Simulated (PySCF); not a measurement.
# C2H7Al: a look at the electrons, part 3 of 3

Aim: take C2H7Al and analyse its density (charges, bond critical points, surface potential), see where an electron leaves and enters and measure its response to a uniform field.

PySCF 2.14.0; Gaussian basis, gas phase. The steps go on from the part before.

## Step 5: Response to an electric field (PBE/def2-tzvp)

File input.py:

```python
import numpy as np
from pyscf import gto, scf, dft
from pyscf.scf import atom_ks, atom_hf
from scipy.linalg import block_diag

def solve(mol, dm0=None, hcore=None):
    mf = (dft.UKS if mol.spin else dft.RKS)(mol, xc='pbe')
    mf.grids.level = 3
    mf = mf.density_fit(auxbasis='def2-universal-jkfit')
    mf.conv_tol, mf.max_cycle = 1e-8, 80
    if hcore is not None:
        mf.get_hcore = lambda *args: hcore
    mf.kernel(dm0)
    if not mf.converged:
        mf = mf.newton().run(mf.mo_coeff, mf.mo_occ, max_cycle=30)
    assert mf.converged, 'SCF not converged'
    return mf

mol = gto.M(atom='''
C     -1.79270     0.39394     0.00012
Al    -0.00002    -0.46947    -0.00032
C      1.79286     0.39377     0.00016
H     -2.58809    -0.36198     0.00005
H     -1.96832     1.03089     0.87504
H     -1.96814     1.03167    -0.87445
H     -0.00151    -2.02320     0.00130
H      2.58818    -0.36222    -0.00017
H      1.96854     1.03119    -0.87441
H      1.96868     1.03041     0.87509
''', basis='def2-tzvp', charge=0, spin=0, verbose=4)
field = np.array([0.004, 0.0, 0.0])  # atomic units
mol.set_common_orig(mol.atom_charges() @ mol.atom_coords() / mol.atom_charges().sum())
mf = solve(mol)
out = dict(dm0=mf.make_rdm1(), d0=mf.dip_moment(unit='AU'), e0=mf.e_tot)
for name, sign in (('p', 1), ('m', -1)):
    h = mf.get_hcore() + sign * np.einsum('x,xij->ij', field, mol.intor('int1e_r'))
    mi = solve(mol, mf.make_rdm1(), h)
    out.update({'dm' + name: mi.make_rdm1(), 'd' + name: mi.dip_moment(unit='AU'), 'e' + name: mi.e_tot})
# spherically averaged free atoms, for the promolecule
atm = atom_ks.get_atm_nrks(mol, xc='pbe')
pro = block_diag(*[(atm[a[0]][2] * atm[a[0]][3]) @ atm[a[0]][2].T for a in mol._atom])
np.savez('result.npz', pro=pro, **out)
```

Launch:

```sh
$ OMP_NUM_THREADS=1 python input.py
```

Standard output:

```text
[ENV] PYSCF_TMPDIR <dir>
[ENV] PYSCF_MAX_MEMORY 2200
[INPUT] verbose = 4
[INPUT] num. atoms = 10
[INPUT] num. electrons = 32
[INPUT] charge = 0
[INPUT] spin (= nelec alpha-beta = 2S) = 0
[INPUT] symmetry False subgroup None
[INPUT] Mole.unit = angstrom
[INPUT] Symbol           X                Y                Z      unit          X                Y                Z       unit  Magmom
[INPUT]  1 C     -1.792700000000   0.393940000000   0.000120000000 AA   -3.387712023508   0.744438709511   0.000226767135 Bohr   0.0
[INPUT]  2 Al    -0.000020000000  -0.469470000000  -0.000320000000 AA   -0.000037794522  -0.887169723700  -0.000604712360 Bohr   0.0
[INPUT]  3 C      1.792860000000   0.393770000000   0.000160000000 AA    3.388014379688   0.744117456070   0.000302356180 Bohr   0.0
[INPUT]  4 H     -2.588090000000  -0.361980000000   0.000050000000 AA   -4.890781285726  -0.684043062570   0.000094486306 Bohr   0.0
[INPUT]  5 H     -1.968320000000   1.030890000000   0.875040000000 AA   -3.719585725504   1.948099764553   1.653585948039 Bohr   0.0
[INPUT]  6 H     -1.968140000000   1.031670000000  -0.874450000000 AA   -3.719245574801   1.949573750930  -1.652471009626 Bohr   0.0
[INPUT]  7 H     -0.001510000000  -2.023200000000   0.001300000000 AA   -0.002853486448  -3.823293895220   0.002456643962 Bohr   0.0
[INPUT]  8 H      2.588180000000  -0.362220000000  -0.000170000000 AA    4.890951361077  -0.684496596840  -0.000321253441 Bohr   0.0
[INPUT]  9 H      1.968540000000   1.031190000000  -0.874410000000 AA    3.720001465251   1.948666682390  -1.652395420581 Bohr   0.0
[INPUT] 10 H      1.968680000000   1.030410000000   0.875090000000 AA    3.720266026909   1.947192696013   1.653680434346 Bohr   0.0

nuclear repulsion = 94.9489727699023
number of shells = 63
number of NR pGTOs = 211
number of NR cGTOs = 141
basis = def2-tzvp
ecp = {}

******** <class 'pyscf.df.df_jk.DFRKS'> ********
method = DFRKS
initial guess = minao
damping factor = 0
level_shift factor = 0
DIIS = <class 'pyscf.scf.diis.CDIIS'>
diis_start_cycle = 1
diis_space = 8
diis_damp = 0
SCF conv_tol = 1e-08
SCF conv_tol_grad = None
SCF max_cycles = 80
direct_scf = False
XC library pyscf.dft.libxc version 7.0.0
    S. Lehtola, C. Steigemann, M. J.T. Oliveira, and M. A.L. Marques.,  SoftwareX 7, 1–5 (2018)
XC functionals = pbe
    J. P. Perdew, K. Burke, and M. Ernzerhof.,  Phys. Rev. Lett. 77, 3865 (1996)
    J. P. Perdew, K. Burke, and M. Ernzerhof.,  Phys. Rev. Lett. 78, 1396 (1997)
    J. P. Perdew, K. Burke, and M. Ernzerhof.,  Phys. Rev. Lett. 77, 3865 (1996)
    J. P. Perdew, K. Burke, and M. Ernzerhof.,  Phys. Rev. Lett. 78, 1396 (1997)
radial grids:
    Treutler-Ahlrichs [JCP 102, 346 (1995); DOI:10.1063/1.469408] (M4) radial grids

becke partition: Becke, JCP 88, 2547 (1988); DOI:10.1063/1.454033
pruning grids: <function nwchem_prune at 0xf30783813100>
grids dens level: 3
symmetrized grids: False
atomic radii adjust function: <function treutler_atomic_radii_adjust at 0xf30783813060>
small_rho_cutoff = 0
Set gradient conv threshold to 0.0001
Initial guess from minao.
tot grids = 116072
init E= -322.352474860436
  HOMO = -0.322297764983712  LUMO = -0.0917352818751134  gap/eV = 6.27392
cycle= 1 E= -322.494567973191  delta_E= -0.142  |g|= 0.701  |ddm|= 2.18
  HOMO = -0.136129484443266  LUMO = -0.0420317650540412  gap/eV = 2.56053
cycle= 2 E= -322.287345835332  delta_E= 0.207  |g|= 1.08  |ddm|= 1.43
  HOMO = -0.233506094632289  LUMO = -0.0624169956176708  gap/eV = 4.65557
cycle= 3 E= -322.623251419848  delta_E= -0.336  |g|= 0.0615  |ddm|= 0.986
  HOMO = -0.240815213180802  LUMO = -0.0624112034188009  gap/eV = 4.85462
cycle= 4 E= -322.624637706388  delta_E= -0.00139  |g|= 0.0192  |ddm|= 0.108
  HOMO = -0.241655203581993  LUMO = -0.0624540191610699  gap/eV = 4.87631
cycle= 5 E= -322.624774702456  delta_E= -0.000137  |g|= 0.00296  |ddm|= 0.0261
  HOMO = -0.241147534597829  LUMO = -0.0622330532718465  gap/eV = 4.86851
cycle= 6 E= -322.624777682269  delta_E= -2.98e-06  |g|= 0.000483  |ddm|= 0.00373
  HOMO = -0.241256392902905  LUMO = -0.0623107410572246  gap/eV = 4.86936
cycle= 7 E= -322.624777773204  delta_E= -9.09e-08  |g|= 0.00011  |ddm|= 0.000743
  HOMO = -0.241242447078193  LUMO = -0.0622932761819577  gap/eV = 4.86945
cycle= 8 E= -322.624777777395  delta_E= -4.19e-09  |g|= 3.52e-05  |ddm|= 0.000164
  HOMO = -0.241247987307881  LUMO = -0.0622983348039412  gap/eV = 4.86947
Extra cycle  E= -322.624777777227  delta_E= 1.68e-10  |g|= 4.28e-05  |ddm|= 6.91e-05
converged SCF energy = -322.624777777227
Dipole moment(X, Y, Z, A.U.):  0.00112,  0.30804, -0.00127

******** <class 'pyscf.df.df_jk.DFRKS'> ********
method = DFRKS
initial guess = minao
damping factor = 0
level_shift factor = 0
DIIS = <class 'pyscf.scf.diis.CDIIS'>
diis_start_cycle = 1
diis_space = 8
diis_damp = 0
SCF conv_tol = 1e-08
SCF conv_tol_grad = None
SCF max_cycles = 80
direct_scf = False
XC library pyscf.dft.libxc version 7.0.0
    S. Lehtola, C. Steigemann, M. J.T. Oliveira, and M. A.L. Marques.,  SoftwareX 7, 1–5 (2018)
XC functionals = pbe
    J. P. Perdew, K. Burke, and M. Ernzerhof.,  Phys. Rev. Lett. 77, 3865 (1996)
    J. P. Perdew, K. Burke, and M. Ernzerhof.,  Phys. Rev. Lett. 78, 1396 (1997)
    J. P. Perdew, K. Burke, and M. Ernzerhof.,  Phys. Rev. Lett. 77, 3865 (1996)
    J. P. Perdew, K. Burke, and M. Ernzerhof.,  Phys. Rev. Lett. 78, 1396 (1997)
radial grids:
    Treutler-Ahlrichs [JCP 102, 346 (1995); DOI:10.1063/1.469408] (M4) radial grids

becke partition: Becke, JCP 88, 2547 (1988); DOI:10.1063/1.454033
pruning grids: <function nwchem_prune at 0xf30783813100>
grids dens level: 3
symmetrized grids: False
atomic radii adjust function: <function treutler_atomic_radii_adjust at 0xf30783813060>
small_rho_cutoff = 0
Overwritten attributes  get_hcore  of <class 'pyscf.df.df_jk.DFRKS'>
Set gradient conv threshold to 0.0001
tot grids = 116072
init E= -322.624782240699
  HOMO = -0.234760921867971  LUMO = -0.0624804687670455  gap/eV = 4.68799
cycle= 1 E= -322.625160756175  delta_E= -0.000379  |g|= 0.0177  |ddm|= 0.104
  HOMO = -0.239059993004774  LUMO = -0.0624107644901812  gap/eV = 4.80687
cycle= 2 E= -322.62510850397  delta_E= 5.23e-05  |g|= 0.0248  |ddm|= 0.0475
  HOMO = -0.23687965945007  LUMO = -0.062451051514401  gap/eV = 4.74644
cycle= 3 E= -322.625301120295  delta_E= -0.000193  |g|= 0.00571  |ddm|= 0.0234
  HOMO = -0.237010078239867  LUMO = -0.0624461950830693  gap/eV = 4.75013
cycle= 4 E= -322.625309917297  delta_E= -8.8e-06  |g|= 0.000475  |ddm|= 0.00411
  HOMO = -0.236947530484864  LUMO = -0.0624448827252628  gap/eV = 4.74846
cycle= 5 E= -322.625309998668  delta_E= -8.14e-08  |g|= 6.86e-05  |ddm|= 0.000581
  HOMO = -0.236945383019332  LUMO = -0.0624447321869148  gap/eV = 4.74840
cycle= 6 E= -322.625309999683  delta_E= -1.01e-09  |g|= 3.82e-05  |ddm|= 7.64e-05
  HOMO = -0.236953034747517  LUMO = -0.0624455552642829  gap/eV = 4.74859
Extra cycle  E= -322.625309999013  delta_E= 6.69e-10  |g|= 6.35e-05  |ddm|= 7.33e-05
converged SCF energy = -322.625309999013
Dipole moment(X, Y, Z, A.U.):  0.26509,  0.30818, -0.00127

******** <class 'pyscf.df.df_jk.DFRKS'> ********
method = DFRKS
initial guess = minao
damping factor = 0
level_shift factor = 0
DIIS = <class 'pyscf.scf.diis.CDIIS'>
diis_start_cycle = 1
diis_space = 8
diis_damp = 0
SCF conv_tol = 1e-08
SCF conv_tol_grad = None
SCF max_cycles = 80
direct_scf = False
XC library pyscf.dft.libxc version 7.0.0
    S. Lehtola, C. Steigemann, M. J.T. Oliveira, and M. A.L. Marques.,  SoftwareX 7, 1–5 (2018)
XC functionals = pbe
    J. P. Perdew, K. Burke, and M. Ernzerhof.,  Phys. Rev. Lett. 77, 3865 (1996)
    J. P. Perdew, K. Burke, and M. Ernzerhof.,  Phys. Rev. Lett. 78, 1396 (1997)
    J. P. Perdew, K. Burke, and M. Ernzerhof.,  Phys. Rev. Lett. 77, 3865 (1996)
    J. P. Perdew, K. Burke, and M. Ernzerhof.,  Phys. Rev. Lett. 78, 1396 (1997)
radial grids:
    Treutler-Ahlrichs [JCP 102, 346 (1995); DOI:10.1063/1.469408] (M4) radial grids

becke partition: Becke, JCP 88, 2547 (1988); DOI:10.1063/1.454033
pruning grids: <function nwchem_prune at 0xf30783813100>
grids dens level: 3
symmetrized grids: False
atomic radii adjust function: <function treutler_atomic_radii_adjust at 0xf30783813060>
small_rho_cutoff = 0
Set gradient conv threshold to 0.0001
tot grids = 116072
init E= -322.624773313753
  HOMO = -0.234667912918775  LUMO = -0.062480596897629  gap/eV = 4.68546
cycle= 1 E= -322.625151238781  delta_E= -0.000378  |g|= 0.0177  |ddm|= 0.104
  HOMO = -0.238991511854638  LUMO = -0.0624091095451931  gap/eV = 4.80505
cycle= 2 E= -322.625096953045  delta_E= 5.43e-05  |g|= 0.025  |ddm|= 0.0477
  HOMO = -0.23679935525495  LUMO = -0.0624501026404474  gap/eV = 4.74428
cycle= 3 E= -322.625292464114  delta_E= -0.000196  |g|= 0.00569  |ddm|= 0.0236
  HOMO = -0.236926030153838  LUMO = -0.0624455015578285  gap/eV = 4.74786
cycle= 4 E= -322.625301225557  delta_E= -8.76e-06  |g|= 0.000474  |ddm|= 0.00411
  HOMO = -0.23686347502487  LUMO = -0.0624441005122236  gap/eV = 4.74619
cycle= 5 E= -322.625301306738  delta_E= -8.12e-08  |g|= 6.85e-05  |ddm|= 0.00058
  HOMO = -0.236861396599913  LUMO = -0.0624440006323752  gap/eV = 4.74614
cycle= 6 E= -322.625301307752  delta_E= -1.01e-09  |g|= 3.8e-05  |ddm|= 7.62e-05
  HOMO = -0.236868983923549  LUMO = -0.0624447865117439  gap/eV = 4.74632
Extra cycle  E= -322.625301307091  delta_E= 6.61e-10  |g|= 6.3e-05  |ddm|= 7.29e-05
converged SCF energy = -322.625301307091
Dipole moment(X, Y, Z, A.U.): -0.26292,  0.30815, -0.00127
Spherically averaged atomic KS for {'Al', 'H', 'C'}

******** <class 'pyscf.scf.atom_ks.AtomSphAverageRKS'> ********
method = AtomSphAverageRKS
initial guess = vsap
damping factor = 0
level_shift factor = 0
diis_start_cycle = 1
diis_space = 12
SCF conv_tol = 1e-09
SCF conv_tol_grad = None
SCF max_cycles = 50
direct_scf = True
direct_scf_tol = 1e-13
XC library pyscf.dft.libxc version 7.0.0
    S. Lehtola, C. Steigemann, M. J.T. Oliveira, and M. A.L. Marques.,  SoftwareX 7, 1–5 (2018)
XC functionals = pbe
    J. P. Perdew, K. Burke, and M. Ernzerhof.,  Phys. Rev. Lett. 77, 3865 (1996)
    J. P. Perdew, K. Burke, and M. Ernzerhof.,  Phys. Rev. Lett. 78, 1396 (1997)
    J. P. Perdew, K. Burke, and M. Ernzerhof.,  Phys. Rev. Lett. 77, 3865 (1996)
    J. P. Perdew, K. Burke, and M. Ernzerhof.,  Phys. Rev. Lett. 78, 1396 (1997)
radial grids:
    Treutler-Ahlrichs [JCP 102, 346 (1995); DOI:10.1063/1.469408] (M4) radial grids

becke partition: Becke, JCP 88, 2547 (1988); DOI:10.1063/1.454033
pruning grids: <function nwchem_prune at 0xf30783813100>
grids dens level: 3
symmetrized grids: False
atomic radii adjust function: <function treutler_atomic_radii_adjust at 0xf30783813060>
User specified grid scheme (100, 434)
small_rho_cutoff = 0
Set gradient conv threshold to 3.16228e-05
tot grids = 24752
init E= 57.2567239564753
cycle= 1 E= 57.2305524529108  delta_E= -0.0262  |g|=    0  |ddm|= 0.673
cycle= 2 E= 57.2222415194878  delta_E= -0.00831  |g|=    0  |ddm|= 0.448
cycle= 3 E= 57.2040377320158  delta_E= -0.0182  |g|=    0  |ddm|= 0.228
cycle= 4 E= 57.2039495997993  delta_E= -8.81e-05  |g|=    0  |ddm|= 0.0427
cycle= 5 E= 57.2037941340542  delta_E= -0.000155  |g|=    0  |ddm|= 0.0212
cycle= 6 E= 57.203793229153  delta_E= -9.05e-07  |g|=    0  |ddm|= 0.00426
cycle= 7 E= 57.2037916635744  delta_E= -1.57e-06  |g|=    0  |ddm|= 0.00213
cycle= 8 E= 57.2037916543475  delta_E= -9.23e-09  |g|=    0  |ddm|= 0.00043
cycle= 9 E= 57.2037916384188  delta_E= -1.59e-08  |g|=    0  |ddm|= 0.000215
cycle= 10 E= 57.2037916383248  delta_E= -9.41e-11  |g|=    0  |ddm|= 4.34e-05
Extra cycle  E= 57.2037916382649  delta_E= -5.99e-11  |g|=    0  |ddm|= 3.46e-05
Atomic HF for atom  C  converged. SCF energy = 57.2037916382649

******** <class 'pyscf.scf.atom_ks.AtomSphAverageRKS'> ********
method = AtomSphAverageRKS
initial guess = vsap
damping factor = 0
level_shift factor = 0
diis_start_cycle = 1
diis_space = 12
SCF conv_tol = 1e-09
SCF conv_tol_grad = None
SCF max_cycles = 50
direct_scf = True
direct_scf_tol = 1e-13
XC library pyscf.dft.libxc version 7.0.0
    S. Lehtola, C. Steigemann, M. J.T. Oliveira, and M. A.L. Marques.,  SoftwareX 7, 1–5 (2018)
XC functionals = pbe
    J. P. Perdew, K. Burke, and M. Ernzerhof.,  Phys. Rev. Lett. 77, 3865 (1996)
    J. P. Perdew, K. Burke, and M. Ernzerhof.,  Phys. Rev. Lett. 78, 1396 (1997)
    J. P. Perdew, K. Burke, and M. Ernzerhof.,  Phys. Rev. Lett. 77, 3865 (1996)
    J. P. Perdew, K. Burke, and M. Ernzerhof.,  Phys. Rev. Lett. 78, 1396 (1997)
radial grids:
    Treutler-Ahlrichs [JCP 102, 346 (1995); DOI:10.1063/1.469408] (M4) radial grids

becke partition: Becke, JCP 88, 2547 (1988); DOI:10.1063/1.454033
pruning grids: <function nwchem_prune at 0xf30783813100>
grids dens level: 3
symmetrized grids: False
atomic radii adjust function: <function treutler_atomic_radii_adjust at 0xf30783813060>
User specified grid scheme (100, 434)
small_rho_cutoff = 0
Set gradient conv threshold to 3.16228e-05
tot grids = 24008
init E= -147.264719098073
cycle= 1 E= -147.266677765726  delta_E= -0.00196  |g|=    0  |ddm|= 0.0851
cycle= 2 E= -147.267090149875  delta_E= -0.000412  |g|=    0  |ddm|= 0.055
cycle= 3 E= -147.267369593812  delta_E= -0.000279  |g|=    0  |ddm|= 0.0368
cycle= 4 E= -147.267382889379  delta_E= -1.33e-05  |g|=    0  |ddm|= 0.0167
cycle= 5 E= -147.26739281686  delta_E= -9.93e-06  |g|=    0  |ddm|= 0.00844
cycle= 6 E= -147.26739318827  delta_E= -3.71e-07  |g|=    0  |ddm|= 0.00284
cycle= 7 E= -147.267393465386  delta_E= -2.77e-07  |g|=    0  |ddm|= 0.00142
cycle= 8 E= -147.267393475758  delta_E= -1.04e-08  |g|=    0  |ddm|= 0.000475
cycle= 9 E= -147.267393483497  delta_E= -7.74e-09  |g|=    0  |ddm|= 0.000237
cycle= 10 E= -147.267393483786  delta_E= -2.89e-10  |g|=    0  |ddm|= 7.93e-05
Extra cycle  E= -147.267393483915  delta_E= -1.29e-10  |g|=    0  |ddm|= 5.28e-05
Atomic HF for atom  Al  converged. SCF energy = -147.267393483915

******** <class 'pyscf.scf.atom_ks.AtomSphAverageRKS'> ********
method = AtomSphAverageRKS
initial guess = vsap
damping factor = 0
level_shift factor = 0
diis_start_cycle = 1
diis_space = 12
SCF conv_tol = 1e-09
SCF conv_tol_grad = None
SCF max_cycles = 50
direct_scf = True
direct_scf_tol = 1e-13
XC library pyscf.dft.libxc version 7.0.0
    S. Lehtola, C. Steigemann, M. J.T. Oliveira, and M. A.L. Marques.,  SoftwareX 7, 1–5 (2018)
XC functionals = pbe
    J. P. Perdew, K. Burke, and M. Ernzerhof.,  Phys. Rev. Lett. 77, 3865 (1996)
    J. P. Perdew, K. Burke, and M. Ernzerhof.,  Phys. Rev. Lett. 78, 1396 (1997)
    J. P. Perdew, K. Burke, and M. Ernzerhof.,  Phys. Rev. Lett. 77, 3865 (1996)
    J. P. Perdew, K. Burke, and M. Ernzerhof.,  Phys. Rev. Lett. 78, 1396 (1997)
radial grids:
    Treutler-Ahlrichs [JCP 102, 346 (1995); DOI:10.1063/1.469408] (M4) radial grids

becke partition: Becke, JCP 88, 2547 (1988); DOI:10.1063/1.454033
pruning grids: <function nwchem_prune at 0xf30783813100>
grids dens level: 3
symmetrized grids: False
atomic radii adjust function: <function treutler_atomic_radii_adjust at 0xf30783813060>
User specified grid scheme (100, 434)
small_rho_cutoff = 0
Set gradient conv threshold to 3.16228e-05
tot grids = 26240
init E= 94.5050063700276
cycle= 1 E= 94.4910052139626  delta_E= -0.014  |g|=    0  |ddm|= 0.335
cycle= 2 E= 94.4906288324812  delta_E= -0.000376  |g|=    0  |ddm|= 0.0516
cycle= 3 E= 94.4906148840497  delta_E= -1.39e-05  |g|=    0  |ddm|= 0.0102
cycle= 4 E= 94.4906143863062  delta_E= -4.98e-07  |g|=    0  |ddm|= 0.00191
cycle= 5 E= 94.4906143684079  delta_E= -1.79e-08  |g|=    0  |ddm|= 0.000363
cycle= 6 E= 94.4906143677652  delta_E= -6.43e-10  |g|=    0  |ddm|= 6.87e-05
Extra cycle  E= 94.4906143677422  delta_E= -2.31e-11  |g|=    0  |ddm|= 1.3e-05
Atomic HF for atom  H  converged. SCF energy = 94.4906143677422
```

Run time: 31 s. Hardware: 1 thread of Arm Neoverse V2, shared host; peak memory 0.51 GiB.

## Step 6: Analysis of result.npz

Change of the density in a field of 0.21 V/Å.

The induced dipole is 0.67 D (along the field); α along this axis, from the fields in both directions, is 66 bohr³ (9.8 Å³).

Electrons gather most on H4 (Hirshfeld charge changes by −0.009 e) and leave H8 most (+0.009 e); 0.054 electrons are displaced in all.

## Step 7: Results

What follows sums up all 3 parts.

| quantity | value |
| --- | --- |
| dipole moment (PBE/def2-tzvp) | 0.78 D |
| HOMO, LUMO (PBE/def2-tzvp) | -6.57, -1.70 eV |
| polarisability along the field (PBE/def2-tzvp) | 66.0 bohr³ |

At PBE/def2-tzvp: The highest Hirshfeld charge is on Al2 (+0.52 e), the lowest on C1 and C3 (−0.26 e). The geometry was not optimised at these levels.
